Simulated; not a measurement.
# PH (triplet): from Hartree-Fock to the top rungs at distance P1–H2 = 1.937 Å, aug-cc-pVDZ, part 2 of 2

Gaussian basis; aug-cc-pVDZ, core rule «outside noble gas», up to 5 orbitals frozen. Earlier steps stand in the parts before.

## 9. CASSCF and MRCISD+Q, 4 electrons in 4 orbitals

Contents of in.yaml:

```yaml
crystal:
  periodic: [false, false, false]
  atoms:
    - {symbol: P, position_ang: [0.000000, 0.000000, 0.000000]}
    - {symbol: H, position_ang: [0.000000, 0.000000, 1.937000]}
basis:
  gaussian: {orbitals: aug-cc-pVDZ}
magnetization: {spin_polarized: false, initial_magnetization: 2}
correlation: {method: fic_mrcisd_q, electrons: outside_noble_gas, active_space: {window: {electrons: 4, orbitals: 4}}}
```

Command:

```
> dft run in.yaml --threads 1 --pin off --events-out ev --progress --plain --max-ram 2393MiB
```

The program printed, shortened:

```text
Functional definition: HF
  name "HF"
  cite "Fock, Z. Phys. 61, 126 (1930) doi:10.1007/BF01340294"
  parent pbe
[...]
363 factors; integrals over basis functions are off by at most 1.7e-3 eV
[...]
mean field -9285.31004252 eV, -341.2288502534 hartree, gradient 2.5e-6 eV, S^2 2.000000; 0 other end points of the search recorded, 0 dependent functions left out
reference -9285.31004252 eV, -341.2288502534 hartree; 9, 7 occupied and 27, 29 virtual orbitals, 363 factors
state -9286.24195607 eV, -341.2630974446 hartree
contracted CI cycle   1: correlation 0.00000000 eV, 0.0000000000 hartree, residual 1.06e1 eV
contracted CI cycle   2: correlation -2.47210215 eV, -0.0908480783 hartree, residual 1.66e0 eV
contracted CI cycle   3: correlation -2.53534070 eV, -0.0931720524 hartree, residual 4.28e-1 eV
contracted CI cycle   4: correlation -2.53977608 eV, -0.0933350495 hartree, residual 1.41e-1 eV
contracted CI cycle   5: correlation -2.54021118 eV, -0.0933510389 hartree, residual 4.12e-2 eV
contracted CI cycle   6: correlation -2.54025246 eV, -0.0933525561 hartree, residual 1.38e-2 eV
contracted CI cycle   7: correlation -2.54025709 eV, -0.0933527262 hartree, residual 5.40e-3 eV
contracted CI cycle   8: correlation -2.54025779 eV, -0.0933527521 hartree, residual 1.84e-3 eV
contracted CI cycle   9: correlation -2.54025788 eV, -0.0933527552 hartree, residual 5.76e-4 eV
state -9286.24195607 eV, -341.2630974446 hartree; corrected -9288.94997393 eV, -341.3626152653 hartree
Total energy: -9288.94997393 eV, -341.3626152653 hartree
```

Wall time 1.7 s (1 thread of Intel Xeon at 2.50GHz, shared host).

From the report: 10 determinants; active occupations 1.88, 1.00, 1.00, 0.12.

## 10. CASSCF and NEVPT2, 4 electrons in 4 orbitals

in.yaml: that of step 9 with these lines changed.

```diff
@@ -8,2 +8,2 @@
 magnetization: {spin_polarized: false, initial_magnetization: 2}
-correlation: {method: fic_mrcisd_q, electrons: outside_noble_gas, active_space: {window: {electrons: 4, orbitals: 4}}}
+correlation: {method: sc_nevpt2, electrons: outside_noble_gas, active_space: {window: {electrons: 4, orbitals: 4}}}
```

Launched as before.

The program printed:

```text
Functional definition: HF
  name "HF"
  cite "Fock, Z. Phys. 61, 126 (1930) doi:10.1007/BF01340294"
  parent pbe
  exchange = exact_x
  correlation = 0
363 factors; integrals over basis functions are off by at most 1.7e-3 eV
mean field evaluation 1: about -9284.9446 eV, gradient 5.3e0 eV
mean field evaluation 2: about -9284.9445 eV, gradient 5.3e0 eV
mean field evaluation 4: about -9285.3057 eV, gradient 6.4e-1 eV
mean field evaluation 8: about -9285.3100 eV, gradient 9.3e-5 eV
mean field -9285.31004252 eV, -341.2288502534 hartree, gradient 2.5e-6 eV, S^2 2.000000; 0 other end points of the search recorded, 0 dependent functions left out
reference -9285.31004252 eV, -341.2288502534 hartree; 9, 7 occupied and 27, 29 virtual orbitals, 363 factors
state -9286.24195607 eV, -341.2630974446 hartree
state -9286.24195607 eV, -341.2630974446 hartree; corrected -9288.31129345 eV, -341.3391441908 hartree
Total energy: -9288.31129345 eV, -341.3391441908 hartree
```

Run time: 1 s. Hardware: 1 thread of Intel Xeon at 2.50GHz, shared host.

From the report: 10 determinants; active occupations 1.88, 1.00, 1.00, 0.12.

## 11. CASSCF and MRCISD+Q, 6 electrons in 5 orbitals

Contents of in.yaml:

```yaml
crystal:
  periodic: [false, false, false]
  atoms:
    - {symbol: P, position_ang: [0.000000, 0.000000, 0.000000]}
    - {symbol: H, position_ang: [0.000000, 0.000000, 1.937000]}
basis:
  gaussian: {orbitals: aug-cc-pVDZ}
magnetization: {spin_polarized: false, initial_magnetization: 2}
correlation: {method: fic_mrcisd_q, electrons: outside_noble_gas, active_space: {window: {electrons: 6, orbitals: 5}, shells: [{species: H, l: s, shell: 1}, {species: P, l: s, shell: 3}, {species: P, l: p, shell: 3}]}}
```

Same command.

The program printed, shortened:

```text
Functional definition: HF
  name "HF"
  cite "Fock, Z. Phys. 61, 126 (1930) doi:10.1007/BF01340294"
  parent pbe
[...]
598 factors; integrals over basis functions are off by at most 1.5e-7 eV
[...]
mean field -9285.31004496 eV, -341.2288503432 hartree, gradient 2.5e-6 eV, S^2 2.000000; 0 other end points of the search recorded, 0 dependent functions left out
reference -9285.31004496 eV, -341.2288503432 hartree; 9, 7 occupied and 27, 29 virtual orbitals, 598 factors
state -9286.29167465 eV, -341.2649245690 hartree
contracted CI cycle   1: correlation 0.00000000 eV, 0.0000000000 hartree, residual 1.06e1 eV
contracted CI cycle   2: correlation -2.42281939 eV, -0.0890369702 hartree, residual 1.83e0 eV
contracted CI cycle   3: correlation -2.49264718 eV, -0.0916030943 hartree, residual 3.57e-1 eV
contracted CI cycle   4: correlation -2.49532229 eV, -0.0917014029 hartree, residual 8.95e-2 eV
contracted CI cycle   5: correlation -2.49548225 eV, -0.0917072813 hartree, residual 2.34e-2 eV
contracted CI cycle   6: correlation -2.49549252 eV, -0.0917076585 hartree, residual 5.10e-3 eV
contracted CI cycle   7: correlation -2.49549302 eV, -0.0917076770 hartree, residual 1.13e-3 eV
contracted CI cycle   8: correlation -2.49549305 eV, -0.0917076780 hartree, residual 2.69e-4 eV
state -9286.29167465 eV, -341.2649245690 hartree; corrected -9288.94610866 eV, -341.3624732196 hartree
Total energy: -9288.94610866 eV, -341.3624732196 hartree
Checks for a lower state left out: starts, orbital_swaps
```

It took 1.8 s on 1 thread of Intel Xeon at 2.50GHz, shared host.

From the report: 24 determinants; active occupations 2.00, 1.89, 1.00, 1.00, 0.12.

## 12. CASSCF and NEVPT4(SD), 6 electrons in 5 orbitals

Contents of in.yaml:

```yaml
crystal:
  periodic: [false, false, false]
  atoms:
    - {symbol: P, position_ang: [0.000000, 0.000000, 0.000000]}
    - {symbol: H, position_ang: [0.000000, 0.000000, 1.937000]}
basis:
  gaussian: {orbitals: aug-cc-pVDZ}
magnetization: {spin_polarized: false, initial_magnetization: 2}
correlation: {method: fic_nevpt4_sd, electrons: outside_noble_gas, active_space: {window: {electrons: 6, orbitals: 5}, shells: [{species: H, l: s, shell: 1}, {species: P, l: s, shell: 3}, {species: P, l: p, shell: 3}]}}
```

Same command.

The program printed:

```text
Functional definition: HF
  name "HF"
  cite "Fock, Z. Phys. 61, 126 (1930) doi:10.1007/BF01340294"
  parent pbe
  exchange = exact_x
  correlation = 0
598 factors; integrals over basis functions are off by at most 1.5e-7 eV
mean field evaluation 1: about -9284.9446 eV, gradient 5.3e0 eV
mean field evaluation 2: about -9284.9445 eV, gradient 5.3e0 eV
mean field evaluation 4: about -9285.3058 eV, gradient 6.4e-1 eV
mean field evaluation 8: about -9285.3100 eV, gradient 9.3e-5 eV
mean field -9285.31004496 eV, -341.2288503432 hartree, gradient 2.5e-6 eV, S^2 2.000000; 0 other end points of the search recorded, 0 dependent functions left out
reference -9285.31004496 eV, -341.2288503432 hartree; 9, 7 occupied and 27, 29 virtual orbitals, 598 factors
state -9286.29167465 eV, -341.2649245690 hartree
state -9286.29167465 eV, -341.2649245690 hartree; corrected -9288.88588486 eV, -341.3602600357 hartree
Total energy: -9288.88588486 eV, -341.3602600357 hartree
Checks for a lower state left out: starts, orbital_swaps
```

It took 1.9 s on 1 thread of Intel Xeon at 2.50GHz, shared host.

From the report: 24 determinants; active occupations 2.00, 1.89, 1.00, 1.00, 0.12.

## 13. CASSCF and NEVPT2, 6 electrons in 5 orbitals

Contents of in.yaml:

```yaml
crystal:
  periodic: [false, false, false]
  atoms:
    - {symbol: P, position_ang: [0.000000, 0.000000, 0.000000]}
    - {symbol: H, position_ang: [0.000000, 0.000000, 1.937000]}
basis:
  gaussian: {orbitals: aug-cc-pVDZ}
magnetization: {spin_polarized: false, initial_magnetization: 2}
correlation: {method: sc_nevpt2, electrons: outside_noble_gas, active_space: {window: {electrons: 6, orbitals: 5}, shells: [{species: H, l: s, shell: 1}, {species: P, l: s, shell: 3}, {species: P, l: p, shell: 3}]}}
```

The command is unchanged.

The program printed:

```text
Functional definition: HF
  name "HF"
  cite "Fock, Z. Phys. 61, 126 (1930) doi:10.1007/BF01340294"
  parent pbe
  exchange = exact_x
  correlation = 0
598 factors; integrals over basis functions are off by at most 1.5e-7 eV
mean field evaluation 1: about -9284.9446 eV, gradient 5.3e0 eV
mean field evaluation 2: about -9284.9445 eV, gradient 5.3e0 eV
mean field evaluation 4: about -9285.3058 eV, gradient 6.4e-1 eV
mean field evaluation 8: about -9285.3100 eV, gradient 9.3e-5 eV
mean field -9285.31004496 eV, -341.2288503432 hartree, gradient 2.5e-6 eV, S^2 2.000000; 0 other end points of the search recorded, 0 dependent functions left out
reference -9285.31004496 eV, -341.2288503432 hartree; 9, 7 occupied and 27, 29 virtual orbitals, 598 factors
state -9286.29167465 eV, -341.2649245690 hartree
state -9286.29167465 eV, -341.2649245690 hartree; corrected -9288.29249236 eV, -341.3384532633 hartree
Total energy: -9288.29249236 eV, -341.3384532633 hartree
Checks for a lower state left out: starts, orbital_swaps
```

Run time: 1.4 s. Hardware: 1 thread of Intel Xeon at 2.50GHz, shared host.

From the report: 24 determinants; active occupations 2.00, 1.89, 1.00, 1.00, 0.12.

## 14. Full CI

Contents of in.yaml:

```yaml
crystal:
  periodic: [false, false, false]
  atoms:
    - {symbol: P, position_ang: [0.000000, 0.000000, 0.000000]}
    - {symbol: H, position_ang: [0.000000, 0.000000, 1.937000]}
basis:
  gaussian: {orbitals: aug-cc-pVDZ}
magnetization: {spin_polarized: false, initial_magnetization: 2}
correlation: {method: fci, electrons: outside_noble_gas}
```

Launched as before.

The program printed:

```text
Functional definition: HF
  name "HF"
  cite "Fock, Z. Phys. 61, 126 (1930) doi:10.1007/BF01340294"
  parent pbe
  exchange = exact_x
  correlation = 0
598 factors; integrals over basis functions are off by at most 1.5e-7 eV
mean field evaluation 1: about -9284.9446 eV, gradient 5.3e0 eV
mean field evaluation 2: about -9284.9445 eV, gradient 5.3e0 eV
mean field evaluation 4: about -9285.3058 eV, gradient 6.4e-1 eV
mean field evaluation 8: about -9285.3100 eV, gradient 9.3e-5 eV
mean field -9285.31004496 eV, -341.2288503432 hartree, gradient 2.5e-6 eV, S^2 2.000000; 0 other end points of the search recorded, 0 dependent functions left out
mean field evaluation 16: about -9285.5039 eV, gradient 5.4e-1 eV
5 core orbitals not correlated: weight in the atoms' cores, before any rotation towards them, 1.000 or more for the frozen orbitals, at most 0.000 for the correlated occupied ones
reference -9285.31004496 eV, -341.2288503432 hartree; 4, 2 occupied and 27, 29 virtual orbitals, 598 factors
state -9288.91644099 eV, -341.3613829528 hartree
Total energy: -9288.91644099 eV, -341.3613829528 hartree
```

It took 100 s on 1 thread of Intel Xeon at 2.50GHz, shared host; peak memory 0.58 GiB.

From the report: 5,037,396 determinants, symmetry A2.

## 15. Natural occupations

Natural occupations of the FCI state about the gap (report; correlated orbitals 1 to 10): 1.944, 1.864, 0.988, 0.988, 0.118, 0.014, 0.014, 0.014, 0.014, 0.013. The count of effectively unpaired electrons, Σ n²(2 − n)², is 2.13; a single determinant of this spin has 2.

## 16. All levels against the top one

The yardstick is full CI for this spin, exact in this basis with these frozen cores. Rows without a time come out of other runs: HF, MP2 and CCSD of CCSD(T), CCSDT of CCSDT(Q), CASSCF and MRCISD of the multireference runs.

Differences are taken before rounding.

| method | energy from the lowest RHF (meV) | from FCI (meV) | time |
| --- | --- | --- | --- |
| RHF | 0.0 | +3606.4 |  |
| UHF | -270.2 | +3336.2 |  |
| RMP2 | -2679.1 | +927.3 |  |
| UMP2 | -2619.2 | +987.2 |  |
| CISD | -3337.1 | +269.3 | 1.9 s |
| RCCSD | -3458.9 | +147.5 |  |
| UCCSD | -3466.7 | +139.7 |  |
| RCCSD(T) | -3570.8 | +35.6 | 1.8 s |
| UCCSD(T) | -3567.6 | +38.8 | 2.2 s |
| BCCD(T) | -3571.1 | +35.3 | 2.5 s |
| RCCSDT | -3600.2 | +6.1 |  |
| UCCSDT | -3601.2 | +5.2 |  |
| RCCSDT(Q) | -3605.4 | +1.0 | 9.5 s |
| UCCSDT(Q) | -3605.8 | +0.6 | 10 s |
| CASSCF pair | -931.9 | +2674.5 |  |
| NEVPT2 pair | -3001.3 | +605.1 | 1 s |
| MRCISD pair | -3472.2 | +134.2 |  |
| MRCISD+Q pair | -3639.9 | -33.5 | 1.7 s |
| CASSCF valence | -981.6 | +2624.8 |  |
| NEVPT2 valence | -2982.4 | +623.9 | 1.4 s |
| NEVPT4(SD) valence | -3575.8 | +30.6 | 1.9 s |
| MRCISD valence | -3477.1 | +129.3 |  |
| MRCISD+Q valence | -3636.1 | -29.7 | 1.8 s |
| FCI | -3606.4 | 0 | 100 s |

Among the levels timed on like hardware and quicker than the yardstick, those that no quicker one beats, quickest first: NEVPT2 pair (1 s, +605.1 meV); MRCISD+Q pair (1.7 s, -33.5 meV); MRCISD+Q valence (1.8 s, -29.7 meV); RCCSDT(Q) (9.5 s, +1.0 meV); UCCSDT(Q) (10 s, +0.6 meV).

## 17. Outcome

What follows sums up all 2 parts.

| quantity | value |
| --- | --- |
| FCI below the RHF energy | -3.6064 eV |
| RMP2 from FCI | +927.3 meV |
| UMP2 from FCI | +987.2 meV |
| RCCSD from FCI | +147.5 meV |
| RCCSD(T) from FCI | +35.6 meV |
| UCCSD(T) from FCI | +38.8 meV |
| RCCSDT(Q) from FCI | +1.0 meV |
| UCCSDT(Q) from FCI | +0.6 meV |
| NEVPT2 pair from FCI | +605.1 meV |
| MRCISD+Q pair from FCI | -33.5 meV |
| NEVPT2 valence from FCI | +623.9 meV |
| levels within 1 kcal/mol (43 meV) | RCCSD(T), UCCSD(T), BCCD(T), RCCSDT, UCCSDT, RCCSDT(Q), UCCSDT(Q), MRCISD+Q pair, NEVPT4(SD) valence, MRCISD+Q valence |
| T1 diagnostic | 0.033 |
| effectively unpaired electrons | 2.13 |

What this shows: RCCSD(T) misses by +35.6 meV, 1.0 % of the correlation energy. MRCISD+Q pair, MRCISD+Q valence fall below full CI: the +Q correction isn't variational, and the cores differ from full CI's. One determinant dominates. Of the multireference levels listed MRCISD+Q valence comes nearest in total energy (-29.7 meV), which doesn't show that its space is the better one. These misses are within one basis, not against nature; the frozen cores of restricted and unrestricted runs differ, which can shift their rows.

UCCSDT(Q) reaches 0.6 meV from the reference in 10 s, where FCI took 100 s; the quickest level in the cost chart, NEVPT2 pair, takes 1 s and misses by 605.1 meV.
